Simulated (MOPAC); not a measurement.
A run for MOPAC: PM3 on C2H3N (SMILES CC#N).

```
PM3 1SCF PRECISE CHARGE=0 THREADS=1
C2H3N

C     -0.10657752 1     1.24648874 1     3.19253567 1
C      0.70531042 1     0.05945464 1     2.98030236 1
N      1.34495551 1    -0.87901294 1     2.80358651 1
H      0.51382760 1     2.06666849 1     3.55440597 1
H     -0.57563707 1     1.54459034 1     2.25480776 1
H     -0.88457378 1     1.04336081 1     3.92876337 1
```

Output:

```
*******************************************************************************
 **                                                                           **
 **                              MOPAC v23.2.5                                **
 **                                                                           **
 *******************************************************************************
 ** MOPAC's Digital Object Identifier: https://doi.org/10.5281/zenodo.6511958 **
 **                                                                           **
 ** Please cite the open-source release paper for use of this MOPAC version:  **
 ** J. E. Moussa and J. J. P. Stewart (2026)                                  **
 ** MOPAC: An open-source semiempirical molecular orbital program             **
 ** J. Open Source Softw., 11(119), 8025, https://doi.org/10.21105/joss.08025 **
 *******************************************************************************

                              PM3 CALCULATION RESULTS

 *******************************************************************************
 *  PM3        - The PM3 Hamiltonian to be used
 *
 *
 *
 *                 CHARGE ON SYSTEM = 0
 *
 *
 *
 *  PRECISE    - TIGHTER CRITERIA TO BE USED
 *  1SCF       - DO 1 SCF AND THEN STOP
 *  THREADS=1  - MULTI-THREADING NOT USED
 *  T=         - A TIME OF 172800.0 SECONDS REQUESTED
 *  DUMP=N     - RESTART FILE WRITTEN EVERY 7200.0 SECONDS REQUESTED
 *******************************************************************************
PM3 1SCF PRECISE CHARGE=0 THREADS=1
 C2H3N

   ATOM   CHEMICAL          X               Y               Z
  NUMBER   SYMBOL      (ANGSTROMS)     (ANGSTROMS)     (ANGSTROMS)

     1       C         -0.10657752  *   1.24648874  *   3.19253567  *
     2       C          0.70531042  *   0.05945464  *   2.98030236  *
     3       N          1.34495551  *  -0.87901294  *   2.80358651  *
     4       H          0.51382760  *   2.06666849  *   3.55440597  *
     5       H         -0.57563707  *   1.54459034  *   2.25480776  *
     6       H         -0.88457378  *   1.04336081  *   3.92876337  *



          CARTESIAN COORDINATES

    NO.       ATOM           X           Y           Z

     1         C         -0.1066      1.2465      3.1925
     2         C          0.7053      0.0595      2.9803
     3         N          1.3450     -0.8790      2.8036
     4         H          0.5138      2.0667      3.5544
     5         H         -0.5756      1.5446      2.2548
     6         H         -0.8846      1.0434      3.9288

  H: (PM3): J. J. P. STEWART, J. COMP. CHEM. 10, 209 (1989).
  C: (PM3): J. J. P. STEWART, J. COMP. CHEM. 10, 209 (1989).
  N: (PM3): J. J. P. STEWART, J. COMP. CHEM. 10, 209 (1989).

           Empirical Formula: C2 H3 N  =     6 atoms



      MOLECULAR POINT GROUP   :   C3v


      RHF CALCULATION, NO. OF DOUBLY OCCUPIED LEVELS = 8


 -------------------------------------------------------------------------------
 PM3 1SCF PRECISE CHARGE=0 THREADS=1
 C2H3N



     1SCF WAS SPECIFIED, SO BFGS WAS NOT USED
     SCF FIELD WAS ACHIEVED


                              PM3 CALCULATION
                                                       MOPAC v23.2.5 Linux




          FINAL HEAT OF FORMATION =         23.55652 KCAL/MOL =      98.56049 KJ/MOL


          COSMO AREA              =         81.58 SQUARE ANGSTROMS
          COSMO VOLUME            =         62.83 CUBIC ANGSTROMS

          IONIZATION POTENTIAL    =         12.430470 EV
          HOMO LUMO ENERGIES (EV) =        -12.430  1.491
          NO. OF FILLED LEVELS    =          8
          MOLECULAR WEIGHT        =         41.0524         POINT GROUP:  C3v

          MOLECULAR DIMENSIONS (Angstroms)

            Atom       Atom       Distance
            H     6    N     3     3.15156
            H     4    H     5     1.77435
            H     6    H     4     1.45054


          SCF CALCULATIONS        =          1





   ATOM   CHEMICAL          X               Y               Z
  NUMBER   SYMBOL      (ANGSTROMS)     (ANGSTROMS)     (ANGSTROMS)

     1       C         -0.10657752  *   1.24648874  *   3.19253567  *
     2       C          0.70531042  *   0.05945464  *   2.98030236  *
     3       N          1.34495551  *  -0.87901294  *   2.80358651  *
     4       H          0.51382760  *   2.06666849  *   3.55440597  *
     5       H         -0.57563707  *   1.54459034  *   2.25480776  *
     6       H         -0.88457378  *   1.04336081  *   3.92876337  *

                             CARTESIAN COORDINATES

   1    C       -0.106577520     1.246488740     3.192535670
   2    C        0.705310420     0.059454640     2.980302360
   3    N        1.344955510    -0.879012940     2.803586510
   4    H        0.513827600     2.066668490     3.554405970
   5    H       -0.575637070     1.544590340     2.254807760
   6    H       -0.884573780     1.043360810     3.928763370


           Empirical Formula: C2 H3 N  =     6 atoms



      MOLECULAR POINT GROUP   :   C3v


                  EIGENVALUES
 -34.08067 -28.11644 -17.33314 -15.58556 -15.57624 -12.43906 -12.43824 -12.43047
   1.49089   1.49239   2.04211   3.41743   3.76661   3.76857   6.68307


              NET ATOMIC CHARGES AND DIPOLE CONTRIBUTIONS

  ATOM NO.   TYPE          CHARGE      No. of ELECS.   s-Pop       p-Pop
    1          C           0.049220        3.9508     1.09076     2.86002
    2          C          -0.161571        4.1616     1.28006     2.88151
    3          N          -0.066971        5.0670     1.74206     3.32492
    4          H           0.059827        0.9402     0.94017
    5          H           0.059655        0.9403     0.94034
    6          H           0.059840        0.9402     0.94016
 DIPOLE           X         Y         Z       TOTAL
 POINT-CHG.    -1.277     1.868     0.337     2.287
 HYBRID        -0.501     0.736     0.140     0.901
 SUM           -1.778     2.604     0.476     3.189


          ATOMIC ORBITAL ELECTRON POPULATIONS

     Atom    s        px        py        pz
    1  C   1.09076   0.95739   0.89128   1.01134
    2  C   1.28006   0.96028   0.96474   0.95649
    3  N   1.74206   1.10538   1.15304   1.06649
    4  H   0.94017
    5  H   0.94034
    6  H   0.94016

 **********************
 *                    *
 * JOB ENDED NORMALLY *
 *                    *
 **********************




 == MOPAC DONE ==
```

The run finished.

Cost: roughly 0.020 core-seconds.
